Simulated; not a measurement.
# NO (doublet): correlated methods under varied settings at distance N1–O2 = 1.601 Å, part 2 of 2

Gaussian basis; the settings change from run to run. The steps go on from the part before.

### 6 CASCI(5,7)/cc-pVDZ

File in.yaml:

```yaml
crystal:
  periodic: [false, false, false]
  atoms:
    - {symbol: N, position_ang: [0.000000, 0.000000, 0.000000]}
    - {symbol: O, position_ang: [0.000000, 0.000000, 1.601000]}
basis:
  gaussian: {orbitals: cc-pVDZ, fitting: {mean_field: def2-universal-jkfit}}
magnetization: {spin_polarized: false, initial_magnetization: 1}
correlation: {active_space: {window: {electrons: 5, orbitals: 7}, fixed_orbitals: true, states: [{multiplicity: 2, weights: [0.5, 1, 0.5]}, {multiplicity: 4, weights: [1]}]}}
```

Launch:

```bash
$ dft run in.yaml --threads 1 --pin off --events-out ev --progress --plain --max-ram 2393MiB
```

The log of the run (excerpt; [...] marks lines left out):

```text
Functional definition: HF
  name "HF"
  cite "Fock, Z. Phys. 61, 126 (1930) doi:10.1007/BF01340294"
  parent pbe
[...]
154 factors; integrals over basis functions are off by at most 9.2e-2 eV
[...]
mean field -3511.80065266 eV, -129.0562936013 hartree, gradient 1.4e-6 eV, S^2 0.750000; 8 other end points of the search recorded, 0 dependent functions left out
reference -3511.80065266 eV, -129.0562936013 hartree; 8, 7 occupied and 20, 21 virtual orbitals, 154 factors
state -3515.42333852 eV, -129.1894248513 hartree
state -3513.98154506 eV, -129.1364399186 hartree
state -3512.78807617 eV, -129.0925807461 hartree
state -3514.33774720 eV, -129.1495301061 hartree
Total energy: -3514.14166654 eV, -129.1423242745 hartree
```

It took 0.27 s on 1 thread of Arm Neoverse V2, shared host.

From the report: 177 determinants; active occupations (of the averaged states) 1.91, 1.39, 0.91, 0.70, 0.09, 0.01, 0.00.

### 7 HF/cc-pVDZ

File in.yaml:

```yaml
crystal:
  periodic: [false, false, false]
  atoms:
    - {symbol: N, position_ang: [0.000000, 0.000000, 0.000000]}
    - {symbol: O, position_ang: [0.000000, 0.000000, 1.601000]}
basis:
  gaussian: {orbitals: cc-pVDZ}
magnetization: {spin_polarized: false, initial_magnetization: 1}
hamiltonian: {xc: hf}
output: {orbitals: {seedname: orbitals}}
```

Launched as before.

The log of the run:

```text
Functional definition: HF
  name "HF"
  cite "Fock, Z. Phys. 61, 126 (1930) doi:10.1007/BF01340294"
  parent pbe
  exchange = exact_x
  correlation = 0
269 factors; integrals over basis functions are off by at most 1.7e-3 eV
mean field evaluation 1: about -3506.4827 eV, gradient 4.2e1 eV
mean field evaluation 2: about -3506.4853 eV, gradient 4.2e1 eV
mean field evaluation 4: about -3510.7591 eV, gradient 4.5e0 eV
mean field evaluation 8: about -3511.2847 eV, gradient 8.5e-1 eV
mean field evaluation 16: about -3511.2920 eV, gradient 2.5e-5 eV
mean field evaluation 32: about -3511.0095 eV, gradient 2.3e0 eV
mean field evaluation 64: about -3496.6237 eV, gradient 8.1e1 eV
mean field evaluation 96: about -3510.5448 eV, gradient 5.1e0 eV
mean field -3511.80189855 eV, -129.0563393868 hartree, gradient 1.4e-5 eV, S^2 0.750000; 2 other end points of the search recorded, 0 dependent functions left out
reference -3511.80189855 eV, -129.0563393868 hartree; 8, 7 occupied and 20, 21 virtual orbitals, 269 factors
Total energy: -3511.80189855 eV, -129.0563393868 hartree
```

It took 0.18 s on 1 thread of Arm Neoverse V2, shared host.

### 8 BCCD(T) on ROHF/def2-SVP

File in.yaml:

```yaml
crystal:
  periodic: [false, false, false]
  atoms:
    - {symbol: N, position_ang: [0.000000, 0.000000, 0.000000]}
    - {symbol: O, position_ang: [0.000000, 0.000000, 1.601000]}
basis:
  gaussian: {orbitals: def2-SVP}
magnetization: {spin_polarized: false, initial_magnetization: 1}
correlation: {method: bccd_t, electrons: outside_noble_gas}
output: {forces: true}
```

The command is unchanged.

The log of the run (excerpt; [...] marks lines left out):

```text
Functional definition: HF
  name "HF"
  cite "Fock, Z. Phys. 61, 126 (1930) doi:10.1007/BF01340294"
  parent pbe
[...]
271 factors; integrals over basis functions are off by at most 9.1e-4 eV
[...]
mean field -3508.31868508 eV, -128.9283336527 hartree, gradient 4.0e-6 eV, S^2 0.750000; 10 other end points of the search recorded, 0 dependent functions left out
[...]
determinant -3508.31868508 eV, -128.9283336527 hartree, with singles and doubles -3518.14429715 eV, -129.2894182365 hartree
determinant -3507.78998145 eV, -128.9089041530 hartree, with singles and doubles -3518.70989644 eV, -129.3102036270 hartree
determinant -3507.37665997 eV, -128.8937148688 hartree, with singles and doubles -3518.00917836 eV, -129.2844527126 hartree
determinant -3507.13844967 eV, -128.8849608016 hartree, with singles and doubles -3515.40320176 eV, -129.1886848389 hartree
[...]
unrestricted determinant -3511.46952260 eV, -129.0441247961 hartree, S^2 1.9774
2 core orbitals not correlated: weight in the atoms' cores, before any rotation towards them, 1.000 or more for the frozen orbitals, at most 0.000 for the correlated occupied ones
reference -3507.78998145 eV, -128.9089041530 hartree; 6, 5 occupied and 20, 21 virtual orbitals, 271 factors
second order -10.28839579 eV of doubles, -0.09531641 eV of singles
cycle   1  -9.80546930 eV  change     1.1e0 eV  update   1.8e-1
[...]
cycle  25  -11.10183034 eV  change    4.8e-7 eV  update   6.5e-7
perturbative correction -0.61574278 eV, -0.0226281296 hartree
WARN: the results are in doubt because among natural orbitals full CI differs from the method by -0.191 eV
[...]
Total energy: -3519.50755457 eV, -129.3395170225 hartree
Atom 0 at     0.000000     0.000000     0.000000 Å, force    -0.000000    -0.000000     8.970674 eV/Å
Atom 1 at     0.000000     0.000000     1.601000 Å, force    -0.000000    -0.000000    -8.970675 eV/Å
Dipole moment:     0.000000     0.000000    -0.114957 e Å
In doubt: among natural orbitals full CI differs from the method by -0.191 eV
```

Wall time 2.7 s (1 thread of Arm Neoverse V2, shared host).

From the report: correlation -11.7176 eV; largest double amplitude 0.19. Mind the lines of doubt at the end of the log.

### 9 CCSDT on ROHF/6-31G*

File in.yaml:

```yaml
crystal:
  periodic: [false, false, false]
  atoms:
    - {symbol: N, position_ang: [0.000000, 0.000000, 0.000000]}
    - {symbol: O, position_ang: [0.000000, 0.000000, 1.601000]}
basis:
  gaussian: {orbitals: "6-31G*"}
magnetization: {spin_polarized: false, initial_magnetization: 1}
correlation: {method: ccsdt, electrons: outside_noble_gas}
```

The command is unchanged.

The log of the run (excerpt; [...] marks lines left out):

```text
Functional definition: HF
  name "HF"
  cite "Fock, Z. Phys. 61, 126 (1930) doi:10.1007/BF01340294"
  parent pbe
[...]
455 factors; integrals over basis functions are off by at most 1.2e-7 eV
[...]
mean field -3511.47636116 eV, -129.0443761084 hartree, gradient 2.8e-6 eV, S^2 0.750000; 10 other end points of the search recorded, 0 dependent functions left out
[...]
determinant -3511.47636116 eV, -129.0443761084 hartree, with singles and doubles -3521.31715092 eV, -129.4060184620 hartree
determinant -3510.97102954 eV, -129.0258055139 hartree, with singles and doubles -3521.85184894 eV, -129.4256682517 hartree
determinant -3510.55552395 eV, -129.0105359652 hartree, with singles and doubles -3521.17530732 eV, -129.4008058057 hartree
determinant -3510.28025240 eV, -129.0004199224 hartree, with singles and doubles -3518.51295539 eV, -129.3029661767 hartree
[...]
determinant -3511.47636116 eV, -129.0443761084 hartree, with singles and doubles -3521.74196530 eV, -129.4216301024 hartree
determinant -3510.97102954 eV, -129.0258055139 hartree, with singles and doubles -3521.91362917 eV, -129.4279386331 hartree
unrestricted determinant -3514.59023183 eV, -129.1588087450 hartree, S^2 1.9745
2 core orbitals not correlated: weight in the atoms' cores, before any rotation towards them, 1.000 or more for the frozen orbitals, at most 0.000 for the correlated occupied ones
reference -3510.97102954 eV, -129.0258055139 hartree; 6, 5 occupied and 22, 23 virtual orbitals, 455 factors
second order -10.30545104 eV of doubles, -0.09563990 eV of singles
cycle   1  -8.99048202 eV  change     1.4e0 eV  update   3.3e-1
[...]
cycle  31  -11.78991739 eV  change   -1.1e-6 eV  update   1.2e-6
WARN: the results are in doubt because among natural orbitals full CI differs from the method by -0.088 eV
Total energy: -3522.76094693 eV, -129.4590769864 hartree
In doubt: among natural orbitals full CI differs from the method by -0.088 eV
```

Run time: 6.5 s. Hardware: 1 thread of Arm Neoverse V2, shared host.

From the report: correlation -11.7899 eV; T1 0.109; largest double amplitude 0.34. The program marks this result as in doubt; its last lines say why.

### 10 CCSDT(Q) on UHF/6-31G

File in.yaml:

```yaml
crystal:
  periodic: [false, false, false]
  atoms:
    - {symbol: N, position_ang: [0.000000, 0.000000, 0.000000]}
    - {symbol: O, position_ang: [0.000000, 0.000000, 1.601000]}
basis:
  gaussian: {orbitals: 6-31G, point_charges: [{charge: -0.50, position_ang: [3.086, 0.928, 0.765]}]}
magnetization: {spin_polarized: true, initial_magnetization: 1}
correlation: {method: ccsdt_q, electrons: outside_noble_gas}
```

Launched as before.

The log of the run (excerpt; [...] marks lines left out):

```text
Functional definition: HF
  name "HF"
  cite "Fock, Z. Phys. 61, 126 (1930) doi:10.1007/BF01340294"
  parent pbe
[...]
338 factors; integrals over basis functions are off by at most 2.6e-8 eV
[...]
mean field -3514.06394806 eV, -129.1394681730 hartree, gradient 4.8e-6 eV, S^2 2.046157; 15 other end points of the search recorded, 0 dependent functions left out
determinant -3514.06394806 eV, -129.1394681730 hartree, with singles and doubles -3518.65615243 eV, -129.3082285710 hartree
determinant -3514.00106496 eV, -129.1371572618 hartree, with singles and doubles -3518.59510513 eV, -129.3059851241 hartree
determinant -3512.72265687 eV, -129.0901766310 hartree, with singles and doubles -3518.24530165 eV, -129.2931300831 hartree
determinant -3512.65547239 eV, -129.0877076469 hartree, with singles and doubles -3518.18251389 eV, -129.2908226756 hartree
[...]
determinant -3512.72265687 eV, -129.0901766310 hartree, with singles and doubles -3518.75681687 eV, -129.3119279210 hartree
determinant -3512.65547239 eV, -129.0877076469 hartree, with singles and doubles -3518.69540024 eV, -129.3096709015 hartree
determinant -3510.51011795 eV, -129.0088673255 hartree, with singles and doubles -3518.54047180 eV, -129.3039773861 hartree
2 core orbitals not correlated: weight in the atoms' cores, before any rotation towards them, 1.000 or more for the frozen orbitals, at most 0.000 for the correlated occupied ones
reference -3514.06394806 eV, -129.1394681730 hartree; 6, 5 occupied and 10, 11 virtual orbitals, 338 factors
second order -3.29906896 eV of doubles, -0.00000000 eV of singles
cycle   1  -3.62607036 eV  change   -3.3e-1 eV  update   9.7e-2
[...]
cycle  44  -5.16648691 eV  change    2.2e-7 eV  update   1.1e-7
perturbative correction -0.09256598 eV, -0.0034017371 hartree
Total energy: -3519.32300095 eV, -129.3327348019 hartree
```

Wall time 3.3 s (1 thread of Arm Neoverse V2, shared host).

From the report: ⟨S²⟩ of the determinant 2.046 (pure doublet: 0.75); correlation -5.2591 eV; T1 0.114; largest double amplitude 0.37. The determinant is far from a pure spin state, so its energy mixes those of several spin states (harmless only where they are near-degenerate, as at dissociation).

### 11 All runs side by side

Where basis and cores are those of an earlier FCI/6-31G run (-3519.2894 eV), and the state is the same kind, the miss against it is given. † marks a result that the program doubts.

```tsv
level	correlated	functions	energy (eV)	from FCI (meV)	time
MRCISD+Q(relaxed)(9,5)/6-31G †	outside noble gas	18	-3519.3958	-106.4	0.99 s
MRCISD+Q(relaxed)(3,4)/6-31G (lowest root of an average)	outside noble gas	18	-3519.1235		1.1 s
BCCD on ROHF/6-31G (beside a point charge)	valence	18	-3518.5735		0.81 s
CCSD on UHF/pcseg-2 †	outside noble gas	60	-3525.1855		11 s
CASCI(5,7)/cc-pVDZ (mean of several states)		28	-3514.1417		0.27 s
HF/cc-pVDZ		28	-3511.8019		0.18 s
BCCD(T) on ROHF/def2-SVP †	outside noble gas	28	-3519.5076		2.7 s
CCSDT on ROHF/6-31G* †	outside noble gas	30	-3522.7609		6.5 s
CCSDT(Q) on UHF/6-31G (beside a point charge)	outside noble gas	18	-3519.3230		3.3 s
```

### 12 Summary of results

What follows sums up all 2 parts.

```
quantity                        value
    runs                            9
quickest           HF/cc-pVDZ, 0.18 s
 slowest  CCSD on UHF/pcseg-2 †, 11 s
```

Total energies in different bases, with other cores or another treatment of relativity can't be set against each other. CCSD on UHF/pcseg-2 † took 58 times as long as HF/cc-pVDZ; the jobs differ in more than the method.
